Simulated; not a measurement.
For 1T (CdI2-type) HfSe2, PBE+SOC (plane waves, PAW) gives:

lattice constant a: 3.770 Å
c axis length: 7.023 Å
bulk modulus B0: 2.70 GPa
band gap: 0.38 eV

### Question
What does r²SCAN-D4 (PAW) give for the same quantities?

### Answer

- lattice constant a: 3.760 Å (decreases by 0.3 %)
- lattice parameter c: 6.299 Å (drops by 10 %)
- bulk modulus: 22.8 GPa (increases by 740 %)
- band gap: 0.85 eV (grows by 0.47 eV)

For comparison: lattice constant a 3.748 Å (measured, temperature not stated, no zero-point or thermal correction; as tabulated in Björkman (2014), arXiv:1406.2436); lattice parameter c 6.153 Å (measured, temperature not stated, zero-point anharmonic expansion removed (computed with revB86b-DF2); no thermal correction; as tabulated in Björkman (2014), arXiv:1406.2436); band gap 1.1 eV (measured, temperature not stated, not corrected to a static lattice; as tabulated in Das et al. (2018), arXiv:1807.05623).

Changes are worked out from the printed values.

Unless a cell is named, each level is at its own relaxed cell (PBE+SOC 28.82, r²SCAN-D4 25.71 Å³/atom).

Levels without +SOC leave out spin–orbit coupling, which shifts energies and cells of such heavy elements.

Levels without +SOC have no spin–orbit coupling; where heavier elements are present it shifts gaps, mostly down, and can invert bands. Density-functional gaps are differences of (generalised) Kohn–Sham levels.

Caveats: for a layered or molecular solid the relaxed cell lies over 5 % above the published volume, where the minimum can be shallow (PBE+SOC); the cell comes from a level without a dispersion term, which matters for the spacing of layers, chains or molecules (PBE+SOC). The program's density-functional and Hartree–Fock values are scalar-relativistic unless marked +SOC, with PAW data made under PBE.
